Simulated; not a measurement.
# H2F (doublet): wB97X-V, wB97M-V, HSE06 over a scan of the distance H1–H2 along a hydrogen transfer, cc-pVDZ, part 2 of 3

Gaussian basis; cc-pVDZ, all electrons in the functionals. Earlier steps stand in the parts before.

## Step 13: wB97M-V, 0.782 Å

in.yaml reads:

```yaml
crystal:
  periodic: [false, false, false]
  atoms:
    - {symbol: H, position_ang: [0.000000, 0.000000, -0.894333]}
    - {symbol: H, position_ang: [0.000000, 0.000000, -0.112333]}
    - {symbol: F, position_ang: [0.000000, 0.000000, 1.006667]}
basis:
  gaussian: {orbitals: cc-pVDZ}
magnetization: {spin_polarized: true, initial_magnetization: 1}
hamiltonian: {xc: {name: wB97M-V}}
output: {forces: true, orbitals: {seedname: orbitals}}
```

Command:

```bash
$ dft run in.yaml --threads 1 --pin off --events-out ev --progress --plain --max-ram 5632MiB --backend cpu
```

What it wrote:

```text
Functional definition: wB97M-V
  name "wB97M-V"
  cite "Mardirossian & Head-Gordon, J. Chem. Phys. 144, 214110 (2016) doi:10.1063/1.4952647"
  cite "Becke, J. Chem. Phys. 107, 8554 (1997) doi:10.1063/1.475007"
  cite "Vydrov & Van Voorhis, J. Chem. Phys. 133, 244103 (2010) doi:10.1063/1.3521275"
  # Of w^i u^j: cxij and so on, Table III.
  parameter omega = 0.3/bohr
  parameter cx = 0.15
  parameter cx01 = 1.007
  parameter cx10 = 0.259
  parameter css00 = 0.443
  parameter css04 = -1.437
  parameter css10 = -4.535
  parameter css20 = -3.390
  parameter css43 = 4.278
  parameter cos00 = 1.000
  parameter cos10 = 1.358
  parameter cos20 = 2.924
  parameter cos21 = -8.812
  parameter cos60 = -1.390
  parameter cos61 = 9.142
  parameter b = 6.0
  parameter c = 0.01
  gx(w, u) = 1 - cx + cx01*u + cx10*w
  gss(w, u) = css00 + css04*u^4 + css10*w + css20*w^2 + css43*w^4*u^3
  gos(w, u) = cos00 + cos10*w + (cos20 + cos21*u)*w^2 + (cos60 + cos61*u)*w^6
  exchange = spin_sum(e_x_unif_sr(omega)*gx(b97_w, b97_u_x)) + cx*exact_x_sr(omega) + exact_x_lr(omega)
  correlation = spin_sum(e_c_pw_mod_same_spin*gss(b97_w, b97_u_same))
      + integral(e_c_pw_mod_opposite_spin*gos(b97_w_opposite, b97_u_opposite)) + vv10(b, c)
213 factors; integrals over basis functions are off by at most 1.7e-3 eV
62 factors; integrals over basis functions are off by at most 3.0e-5 eV
mean field evaluation 1: about -2743.7191 eV, gradient 1.5e1 eV
mean field evaluation 2: about -2743.8644 eV, gradient 1.6e1 eV
mean field evaluation 4: about -2744.5814 eV, gradient 2.3e-1 eV
mean field evaluation 8: about -2744.5808 eV, gradient 5.9e-3 eV
mean field -2744.58083453 eV, -100.8614853252 hartree, gradient 1.3e-5 eV, S^2 0.755409; 0 other end points of the search recorded, 0 dependent functions left out
the calculation of the forces begins
reference -2744.58085167 eV, -100.8614859553 hartree; 6, 5 occupied and 18, 19 virtual orbitals, 213 factors
Total energy: -2744.58085167 eV, -100.8614859553 hartree
Atom 0 at     0.000000     0.000000    -0.894333 Å, force    -0.000000     0.000000    -3.484679 eV/Å
Atom 1 at     0.000000     0.000000    -0.112333 Å, force    -0.000000    -0.000000     3.185824 eV/Å
Atom 2 at     0.000000     0.000000     1.006667 Å, force     0.000000    -0.000000     0.298855 eV/Å
Dipole moment:    -0.000000    -0.000000    -0.308993 e Å
```

Run time: 0.88 s. Hardware: 1 thread of AMD EPYC 7R13, shared host.

From the report: ⟨S²⟩ of the determinant 0.755 (pure doublet: 0.75).

From 0.745 Å: -2.9 kcal/mol.

## Step 14: wB97M-V, 0.818 Å

in.yaml reads:

```yaml
crystal:
  periodic: [false, false, false]
  atoms:
    - {symbol: H, position_ang: [0.000000, 0.000000, -0.906333]}
    - {symbol: H, position_ang: [0.000000, 0.000000, -0.088333]}
    - {symbol: F, position_ang: [0.000000, 0.000000, 0.994667]}
basis:
  gaussian: {orbitals: cc-pVDZ}
magnetization: {spin_polarized: true, initial_magnetization: 1}
hamiltonian: {xc: {name: wB97M-V}}
output: {orbitals: {seedname: orbitals}}
```

Launched as before.

What it wrote, shortened:

```text
Functional definition: wB97M-V
  name "wB97M-V"
  cite "Mardirossian & Head-Gordon, J. Chem. Phys. 144, 214110 (2016) doi:10.1063/1.4952647"
  cite "Becke, J. Chem. Phys. 107, 8554 (1997) doi:10.1063/1.475007"
  cite "Vydrov & Van Voorhis, J. Chem. Phys. 133, 244103 (2010) doi:10.1063/1.3521275"
  # Of w^i u^j: cxij and so on, Table III.
[...]
  gx(w, u) = 1 - cx + cx01*u + cx10*w
[...]
213 factors; integrals over basis functions are off by at most 1.7e-3 eV
62 factors; integrals over basis functions are off by at most 3.1e-5 eV
[...]
mean field -2744.68802464 eV, -100.8654244893 hartree, gradient 1.9e-5 eV, S^2 0.755129; 0 other end points of the search recorded, 0 dependent functions left out
reference -2744.68804178 eV, -100.8654251192 hartree; 6, 5 occupied and 18, 19 virtual orbitals, 213 factors
Total energy: -2744.68804178 eV, -100.8654251192 hartree
```

It took 0.76 s on 1 thread of AMD EPYC 7R13, shared host.

From the report: ⟨S²⟩ of the determinant 0.755 (pure doublet: 0.75).

From 0.745 Å: -5.4 kcal/mol.

## Step 15: wB97M-V, 0.855 Å

in.yaml reads:

```yaml
crystal:
  periodic: [false, false, false]
  atoms:
    - {symbol: H, position_ang: [0.000000, 0.000000, -0.918667]}
    - {symbol: H, position_ang: [0.000000, 0.000000, -0.063667]}
    - {symbol: F, position_ang: [0.000000, 0.000000, 0.982333]}
basis:
  gaussian: {orbitals: cc-pVDZ}
magnetization: {spin_polarized: true, initial_magnetization: 1}
hamiltonian: {xc: {name: wB97M-V}}
output: {forces: true, orbitals: {seedname: orbitals}}
```

Same command.

What it wrote:

```text
Functional definition: wB97M-V
  name "wB97M-V"
  cite "Mardirossian & Head-Gordon, J. Chem. Phys. 144, 214110 (2016) doi:10.1063/1.4952647"
  cite "Becke, J. Chem. Phys. 107, 8554 (1997) doi:10.1063/1.475007"
  cite "Vydrov & Van Voorhis, J. Chem. Phys. 133, 244103 (2010) doi:10.1063/1.3521275"
  # Of w^i u^j: cxij and so on, Table III.
  parameter omega = 0.3/bohr
  parameter cx = 0.15
  parameter cx01 = 1.007
  parameter cx10 = 0.259
  parameter css00 = 0.443
  parameter css04 = -1.437
  parameter css10 = -4.535
  parameter css20 = -3.390
  parameter css43 = 4.278
  parameter cos00 = 1.000
  parameter cos10 = 1.358
  parameter cos20 = 2.924
  parameter cos21 = -8.812
  parameter cos60 = -1.390
  parameter cos61 = 9.142
  parameter b = 6.0
  parameter c = 0.01
  gx(w, u) = 1 - cx + cx01*u + cx10*w
  gss(w, u) = css00 + css04*u^4 + css10*w + css20*w^2 + css43*w^4*u^3
  gos(w, u) = cos00 + cos10*w + (cos20 + cos21*u)*w^2 + (cos60 + cos61*u)*w^6
  exchange = spin_sum(e_x_unif_sr(omega)*gx(b97_w, b97_u_x)) + cx*exact_x_sr(omega) + exact_x_lr(omega)
  correlation = spin_sum(e_c_pw_mod_same_spin*gss(b97_w, b97_u_same))
      + integral(e_c_pw_mod_opposite_spin*gos(b97_w_opposite, b97_u_opposite)) + vv10(b, c)
215 factors; integrals over basis functions are off by at most 1.5e-3 eV
62 factors; integrals over basis functions are off by at most 3.1e-5 eV
mean field evaluation 1: about -2743.7833 eV, gradient 1.6e1 eV
mean field evaluation 2: about -2743.9282 eV, gradient 1.7e1 eV
mean field evaluation 4: about -2744.7836 eV, gradient 2.3e-1 eV
mean field evaluation 8: about -2744.7840 eV, gradient 6.9e-3 eV
mean field -2744.78400091 eV, -100.8689515521 hartree, gradient 8.8e-5 eV, S^2 0.754563; 0 other end points of the search recorded, 0 dependent functions left out
the calculation of the forces begins
reference -2744.78401802 eV, -100.8689521809 hartree; 6, 5 occupied and 18, 19 virtual orbitals, 215 factors
Total energy: -2744.78401802 eV, -100.8689521809 hartree
Atom 0 at     0.000000     0.000000    -0.918667 Å, force     0.000000    -0.000000    -2.761496 eV/Å
Atom 1 at     0.000000     0.000000    -0.063667 Å, force    -0.000000    -0.000000     2.393720 eV/Å
Atom 2 at     0.000000     0.000000     0.982333 Å, force    -0.000000     0.000000     0.367777 eV/Å
Dipole moment:     0.000000     0.000000    -0.337231 e Å
```

Run time: 0.85 s. Hardware: 1 thread of AMD EPYC 7R13, shared host.

From the report: ⟨S²⟩ of the determinant 0.755 (pure doublet: 0.75).

From 0.745 Å: -7.6 kcal/mol.

## Step 16: wB97M-V, 0.891 Å

in.yaml reads:

```yaml
crystal:
  periodic: [false, false, false]
  atoms:
    - {symbol: H, position_ang: [0.000000, 0.000000, -0.930667]}
    - {symbol: H, position_ang: [0.000000, 0.000000, -0.039667]}
    - {symbol: F, position_ang: [0.000000, 0.000000, 0.970333]}
basis:
  gaussian: {orbitals: cc-pVDZ}
magnetization: {spin_polarized: true, initial_magnetization: 1}
hamiltonian: {xc: {name: wB97M-V}}
output: {orbitals: {seedname: orbitals}}
```

Launched as before.

What it wrote, shortened:

```text
Functional definition: wB97M-V
  name "wB97M-V"
  cite "Mardirossian & Head-Gordon, J. Chem. Phys. 144, 214110 (2016) doi:10.1063/1.4952647"
  cite "Becke, J. Chem. Phys. 107, 8554 (1997) doi:10.1063/1.475007"
  cite "Vydrov & Van Voorhis, J. Chem. Phys. 133, 244103 (2010) doi:10.1063/1.3521275"
  # Of w^i u^j: cxij and so on, Table III.
[...]
  gx(w, u) = 1 - cx + cx01*u + cx10*w
[...]
215 factors; integrals over basis functions are off by at most 1.5e-3 eV
62 factors; integrals over basis functions are off by at most 3.2e-5 eV
[...]
mean field -2744.86159560 eV, -100.8718031044 hartree, gradient 8.2e-5 eV, S^2 0.753839; 0 other end points of the search recorded, 0 dependent functions left out
reference -2744.86161267 eV, -100.8718037317 hartree; 6, 5 occupied and 18, 19 virtual orbitals, 215 factors
Total energy: -2744.86161267 eV, -100.8718037317 hartree
```

Run time: 0.76 s. Hardware: 1 thread of AMD EPYC 7R13, shared host.

From the report: ⟨S²⟩ of the determinant 0.754 (pure doublet: 0.75).

From 0.745 Å: -9.4 kcal/mol.

## Step 17: wB97M-V, 0.928 Å

in.yaml reads:

```yaml
crystal:
  periodic: [false, false, false]
  atoms:
    - {symbol: H, position_ang: [0.000000, 0.000000, -0.943000]}
    - {symbol: H, position_ang: [0.000000, 0.000000, -0.015000]}
    - {symbol: F, position_ang: [0.000000, 0.000000, 0.958000]}
basis:
  gaussian: {orbitals: cc-pVDZ}
magnetization: {spin_polarized: true, initial_magnetization: 1}
hamiltonian: {xc: {name: wB97M-V}}
output: {forces: true, orbitals: {seedname: orbitals}}
```

Launched as before.

What it wrote:

```text
Functional definition: wB97M-V
  name "wB97M-V"
  cite "Mardirossian & Head-Gordon, J. Chem. Phys. 144, 214110 (2016) doi:10.1063/1.4952647"
  cite "Becke, J. Chem. Phys. 107, 8554 (1997) doi:10.1063/1.475007"
  cite "Vydrov & Van Voorhis, J. Chem. Phys. 133, 244103 (2010) doi:10.1063/1.3521275"
  # Of w^i u^j: cxij and so on, Table III.
  parameter omega = 0.3/bohr
  parameter cx = 0.15
  parameter cx01 = 1.007
  parameter cx10 = 0.259
  parameter css00 = 0.443
  parameter css04 = -1.437
  parameter css10 = -4.535
  parameter css20 = -3.390
  parameter css43 = 4.278
  parameter cos00 = 1.000
  parameter cos10 = 1.358
  parameter cos20 = 2.924
  parameter cos21 = -8.812
  parameter cos60 = -1.390
  parameter cos61 = 9.142
  parameter b = 6.0
  parameter c = 0.01
  gx(w, u) = 1 - cx + cx01*u + cx10*w
  gss(w, u) = css00 + css04*u^4 + css10*w + css20*w^2 + css43*w^4*u^3
  gos(w, u) = cos00 + cos10*w + (cos20 + cos21*u)*w^2 + (cos60 + cos61*u)*w^6
  exchange = spin_sum(e_x_unif_sr(omega)*gx(b97_w, b97_u_x)) + cx*exact_x_sr(omega) + exact_x_lr(omega)
  correlation = spin_sum(e_c_pw_mod_same_spin*gss(b97_w, b97_u_same))
      + integral(e_c_pw_mod_opposite_spin*gos(b97_w_opposite, b97_u_opposite)) + vv10(b, c)
215 factors; integrals over basis functions are off by at most 1.6e-3 eV
62 factors; integrals over basis functions are off by at most 3.2e-5 eV
mean field evaluation 1: about -2743.8078 eV, gradient 1.7e1 eV
mean field evaluation 2: about -2744.0147 eV, gradient 1.8e1 eV
mean field evaluation 4: about -2744.9167 eV, gradient 3.0e-1 eV
mean field evaluation 8: about -2744.9174 eV, gradient 7.5e-3 eV
mean field -2744.91736303 eV, -100.8738525194 hartree, gradient 7.4e-5 eV, S^2 0.753045; 0 other end points of the search recorded, 0 dependent functions left out
the calculation of the forces begins
reference -2744.91738005 eV, -100.8738531452 hartree; 6, 5 occupied and 18, 19 virtual orbitals, 215 factors
Total energy: -2744.91738005 eV, -100.8738531452 hartree
Atom 0 at     0.000000     0.000000    -0.943000 Å, force    -0.000000     0.000000    -2.539955 eV/Å
Atom 1 at     0.000000     0.000000    -0.015000 Å, force     0.000000    -0.000000     1.069965 eV/Å
Atom 2 at     0.000000     0.000000     0.958000 Å, force     0.000000    -0.000000     1.469990 eV/Å
Dipole moment:    -0.000000    -0.000000    -0.348234 e Å
```

Wall time 0.95 s (1 thread of AMD EPYC 7R13, shared host).

From the report: ⟨S²⟩ of the determinant 0.753 (pure doublet: 0.75).

From 0.745 Å: -10.7 kcal/mol.

## Step 18: wB97M-V, 0.964 Å

in.yaml reads:

```yaml
crystal:
  periodic: [false, false, false]
  atoms:
    - {symbol: H, position_ang: [0.000000, 0.000000, -0.955000]}
    - {symbol: H, position_ang: [0.000000, 0.000000, 0.009000]}
    - {symbol: F, position_ang: [0.000000, 0.000000, 0.946000]}
basis:
  gaussian: {orbitals: cc-pVDZ}
magnetization: {spin_polarized: true, initial_magnetization: 1}
hamiltonian: {xc: {name: wB97M-V}}
output: {orbitals: {seedname: orbitals}}
```

The command is unchanged.

What it wrote, shortened:

```text
Functional definition: wB97M-V
  name "wB97M-V"
  cite "Mardirossian & Head-Gordon, J. Chem. Phys. 144, 214110 (2016) doi:10.1063/1.4952647"
  cite "Becke, J. Chem. Phys. 107, 8554 (1997) doi:10.1063/1.475007"
  cite "Vydrov & Van Voorhis, J. Chem. Phys. 133, 244103 (2010) doi:10.1063/1.3521275"
  # Of w^i u^j: cxij and so on, Table III.
[...]
  gx(w, u) = 1 - cx + cx01*u + cx10*w
[...]
215 factors; integrals over basis functions are off by at most 1.6e-3 eV
62 factors; integrals over basis functions are off by at most 3.2e-5 eV
[...]
mean field -2744.93548013 eV, -100.8745183109 hartree, gradient 6.4e-5 eV, S^2 0.752327; 0 other end points of the search recorded, 0 dependent functions left out
reference -2744.93549715 eV, -100.8745189361 hartree; 6, 5 occupied and 18, 19 virtual orbitals, 215 factors
Total energy: -2744.93549715 eV, -100.8745189361 hartree
```

Wall time 0.77 s (1 thread of AMD EPYC 7R13, shared host).

From the report: ⟨S²⟩ of the determinant 0.752 (pure doublet: 0.75).

From 0.745 Å: -11.1 kcal/mol.

## Step 19: wB97M-V, 1.001 Å

in.yaml reads:

```yaml
crystal:
  periodic: [false, false, false]
  atoms:
    - {symbol: H, position_ang: [0.000000, 0.000000, -0.967333]}
    - {symbol: H, position_ang: [0.000000, 0.000000, 0.033667]}
    - {symbol: F, position_ang: [0.000000, 0.000000, 0.933667]}
basis:
  gaussian: {orbitals: cc-pVDZ}
magnetization: {spin_polarized: true, initial_magnetization: 1}
hamiltonian: {xc: {name: wB97M-V}}
output: {orbitals: {seedname: orbitals}}
```

Launched as before.

What it wrote, shortened:

```text
Functional definition: wB97M-V
  name "wB97M-V"
  cite "Mardirossian & Head-Gordon, J. Chem. Phys. 144, 214110 (2016) doi:10.1063/1.4952647"
  cite "Becke, J. Chem. Phys. 107, 8554 (1997) doi:10.1063/1.475007"
  cite "Vydrov & Van Voorhis, J. Chem. Phys. 133, 244103 (2010) doi:10.1063/1.3521275"
  # Of w^i u^j: cxij and so on, Table III.
[...]
  gx(w, u) = 1 - cx + cx01*u + cx10*w
[...]
213 factors; integrals over basis functions are off by at most 1.5e-3 eV
62 factors; integrals over basis functions are off by at most 3.1e-5 eV
[...]
mean field -2744.89831257 eV, -100.8731524279 hartree, gradient 5.7e-5 eV, S^2 0.751708; 0 other end points of the search recorded, 0 dependent functions left out
reference -2744.89832960 eV, -100.8731530539 hartree; 6, 5 occupied and 18, 19 virtual orbitals, 213 factors
Total energy: -2744.89832960 eV, -100.8731530539 hartree
```

Run time: 0.79 s. Hardware: 1 thread of AMD EPYC 7R13, shared host.

From the report: ⟨S²⟩ of the determinant 0.752 (pure doublet: 0.75).

From 0.745 Å: -10.3 kcal/mol.

## Step 20: HSE06, 0.693 Å

in.yaml reads:

```yaml
crystal:
  periodic: [false, false, false]
  atoms:
    - {symbol: H, position_ang: [0.000000, 0.000000, -0.864667]}
    - {symbol: H, position_ang: [0.000000, 0.000000, -0.171667]}
    - {symbol: F, position_ang: [0.000000, 0.000000, 1.036333]}
basis:
  gaussian: {orbitals: cc-pVDZ}
magnetization: {spin_polarized: true, initial_magnetization: 1}
hamiltonian: {xc: {name: HSE06}}
```

Same command.

What it wrote, shortened:

```text
Functional definition: HSE06
  name "HSE06"
  cite "Heyd, Scuseria & Ernzerhof, J. Chem. Phys. 118, 8207 (2003) doi:10.1063/1.1564060"
  cite "Krukau, Vydrov, Izmaylov & Scuseria, J. Chem. Phys. 125, 224106 (2006) doi:10.1063/1.2404663"
  cite "Heyd & Scuseria, J. Chem. Phys. 120, 7274 (2004) doi:10.1063/1.1668634"
  cite "Ernzerhof & Perdew, J. Chem. Phys. 109, 3313 (1998) doi:10.1063/1.476928"
[...]
213 factors; integrals over basis functions are off by at most 1.3e-3 eV
22 factors; integrals over basis functions are off by at most 9.0e-6 eV
[...]
mean field -2742.65488554 eV, -100.7907080055 hartree, gradient 2.0e-5 eV, S^2 0.756407; 0 other end points of the search recorded, 0 dependent functions left out
reference -2742.65489833 eV, -100.7907084755 hartree; 6, 5 occupied and 18, 19 virtual orbitals, 213 factors
Total energy: -2742.65489833 eV, -100.7907084755 hartree
```

Run time: 0.31 s. Hardware: 1 thread of AMD EPYC 7R13, shared host.

From the report: ⟨S²⟩ of the determinant 0.756 (pure doublet: 0.75).

## Step 21: HSE06, 0.745 Å

in.yaml reads:

```yaml
crystal:
  periodic: [false, false, false]
  atoms:
    - {symbol: H, position_ang: [0.000000, 0.000000, -0.882000]}
    - {symbol: H, position_ang: [0.000000, 0.000000, -0.137000]}
    - {symbol: F, position_ang: [0.000000, 0.000000, 1.019000]}
basis:
  gaussian: {orbitals: cc-pVDZ}
magnetization: {spin_polarized: true, initial_magnetization: 1}
hamiltonian: {xc: {name: HSE06}}
```

Launched as before.

What it wrote, shortened:

```text
Functional definition: HSE06
  name "HSE06"
  cite "Heyd, Scuseria & Ernzerhof, J. Chem. Phys. 118, 8207 (2003) doi:10.1063/1.1564060"
  cite "Krukau, Vydrov, Izmaylov & Scuseria, J. Chem. Phys. 125, 224106 (2006) doi:10.1063/1.2404663"
  cite "Heyd & Scuseria, J. Chem. Phys. 120, 7274 (2004) doi:10.1063/1.1668634"
  cite "Ernzerhof & Perdew, J. Chem. Phys. 109, 3313 (1998) doi:10.1063/1.476928"
[...]
213 factors; integrals over basis functions are off by at most 1.5e-3 eV
22 factors; integrals over basis functions are off by at most 9.0e-6 eV
[...]
mean field -2742.89669140 eV, -100.7995942069 hartree, gradient 1.6e-5 eV, S^2 0.757060; 0 other end points of the search recorded, 0 dependent functions left out
reference -2742.89670443 eV, -100.7995946855 hartree; 6, 5 occupied and 18, 19 virtual orbitals, 213 factors
Total energy: -2742.89670443 eV, -100.7995946855 hartree
```

Run time: 0.49 s. Hardware: 1 thread of AMD EPYC 7R13, shared host.

From the report: ⟨S²⟩ of the determinant 0.757 (pure doublet: 0.75).

## Step 22: HSE06, 0.782 Å

in.yaml reads:

```yaml
crystal:
  periodic: [false, false, false]
  atoms:
    - {symbol: H, position_ang: [0.000000, 0.000000, -0.894333]}
    - {symbol: H, position_ang: [0.000000, 0.000000, -0.112333]}
    - {symbol: F, position_ang: [0.000000, 0.000000, 1.006667]}
basis:
  gaussian: {orbitals: cc-pVDZ}
magnetization: {spin_polarized: true, initial_magnetization: 1}
hamiltonian: {xc: {name: HSE06}}
```

Same command.

What it wrote, shortened:

```text
Functional definition: HSE06
  name "HSE06"
  cite "Heyd, Scuseria & Ernzerhof, J. Chem. Phys. 118, 8207 (2003) doi:10.1063/1.1564060"
  cite "Krukau, Vydrov, Izmaylov & Scuseria, J. Chem. Phys. 125, 224106 (2006) doi:10.1063/1.2404663"
  cite "Heyd & Scuseria, J. Chem. Phys. 120, 7274 (2004) doi:10.1063/1.1668634"
  cite "Ernzerhof & Perdew, J. Chem. Phys. 109, 3313 (1998) doi:10.1063/1.476928"
[...]
213 factors; integrals over basis functions are off by at most 1.7e-3 eV
22 factors; integrals over basis functions are off by at most 9.0e-6 eV
[...]
mean field -2743.03099749 eV, -100.8045298645 hartree, gradient 1.0e-5 eV, S^2 0.757089; 0 other end points of the search recorded, 0 dependent functions left out
reference -2743.03101081 eV, -100.8045303540 hartree; 6, 5 occupied and 18, 19 virtual orbitals, 213 factors
Total energy: -2743.03101081 eV, -100.8045303540 hartree
```

It took 0.33 s on 1 thread of AMD EPYC 7R13, shared host.

From the report: ⟨S²⟩ of the determinant 0.757 (pure doublet: 0.75).

From 0.745 Å: -3.1 kcal/mol.

## Step 23: HSE06, 0.818 Å

in.yaml reads:

```yaml
crystal:
  periodic: [false, false, false]
  atoms:
    - {symbol: H, position_ang: [0.000000, 0.000000, -0.906333]}
    - {symbol: H, position_ang: [0.000000, 0.000000, -0.088333]}
    - {symbol: F, position_ang: [0.000000, 0.000000, 0.994667]}
basis:
  gaussian: {orbitals: cc-pVDZ}
magnetization: {spin_polarized: true, initial_magnetization: 1}
hamiltonian: {xc: {name: HSE06}}
```

Same command.

What it wrote, shortened:

```text
Functional definition: HSE06
  name "HSE06"
  cite "Heyd, Scuseria & Ernzerhof, J. Chem. Phys. 118, 8207 (2003) doi:10.1063/1.1564060"
  cite "Krukau, Vydrov, Izmaylov & Scuseria, J. Chem. Phys. 125, 224106 (2006) doi:10.1063/1.2404663"
  cite "Heyd & Scuseria, J. Chem. Phys. 120, 7274 (2004) doi:10.1063/1.1668634"
  cite "Ernzerhof & Perdew, J. Chem. Phys. 109, 3313 (1998) doi:10.1063/1.476928"
[...]
213 factors; integrals over basis functions are off by at most 1.7e-3 eV
22 factors; integrals over basis functions are off by at most 9.0e-6 eV
[...]
mean field -2743.14229489 eV, -100.8086199686 hartree, gradient 3.5e-5 eV, S^2 0.756707; 0 other end points of the search recorded, 0 dependent functions left out
reference -2743.14230859 eV, -100.8086204719 hartree; 6, 5 occupied and 18, 19 virtual orbitals, 213 factors
Total energy: -2743.14230859 eV, -100.8086204719 hartree
```

It took 0.3 s on 1 thread of AMD EPYC 7R13, shared host.

From the report: ⟨S²⟩ of the determinant 0.757 (pure doublet: 0.75).

From 0.745 Å: -5.7 kcal/mol.

## Step 24: HSE06, 0.855 Å

in.yaml reads:

```yaml
crystal:
  periodic: [false, false, false]
  atoms:
    - {symbol: H, position_ang: [0.000000, 0.000000, -0.918667]}
    - {symbol: H, position_ang: [0.000000, 0.000000, -0.063667]}
    - {symbol: F, position_ang: [0.000000, 0.000000, 0.982333]}
basis:
  gaussian: {orbitals: cc-pVDZ}
magnetization: {spin_polarized: true, initial_magnetization: 1}
hamiltonian: {xc: {name: HSE06}}
```

Launched as before.

What it wrote, shortened:

```text
Functional definition: HSE06
  name "HSE06"
  cite "Heyd, Scuseria & Ernzerhof, J. Chem. Phys. 118, 8207 (2003) doi:10.1063/1.1564060"
  cite "Krukau, Vydrov, Izmaylov & Scuseria, J. Chem. Phys. 125, 224106 (2006) doi:10.1063/1.2404663"
  cite "Heyd & Scuseria, J. Chem. Phys. 120, 7274 (2004) doi:10.1063/1.1668634"
  cite "Ernzerhof & Perdew, J. Chem. Phys. 109, 3313 (1998) doi:10.1063/1.476928"
[...]
215 factors; integrals over basis functions are off by at most 1.5e-3 eV
22 factors; integrals over basis functions are off by at most 9.0e-6 eV
[...]
mean field -2743.24059671 eV, -100.8122324937 hartree, gradient 2.1e-5 eV, S^2 0.755946; 0 other end points of the search recorded, 0 dependent functions left out
reference -2743.24061086 eV, -100.8122330137 hartree; 6, 5 occupied and 18, 19 virtual orbitals, 215 factors
Total energy: -2743.24061086 eV, -100.8122330137 hartree
```

It took 0.31 s on 1 thread of AMD EPYC 7R13, shared host.

From the report: ⟨S²⟩ of the determinant 0.756 (pure doublet: 0.75).

From 0.745 Å: -7.9 kcal/mol.

(Part 2 of 3 ends here.)
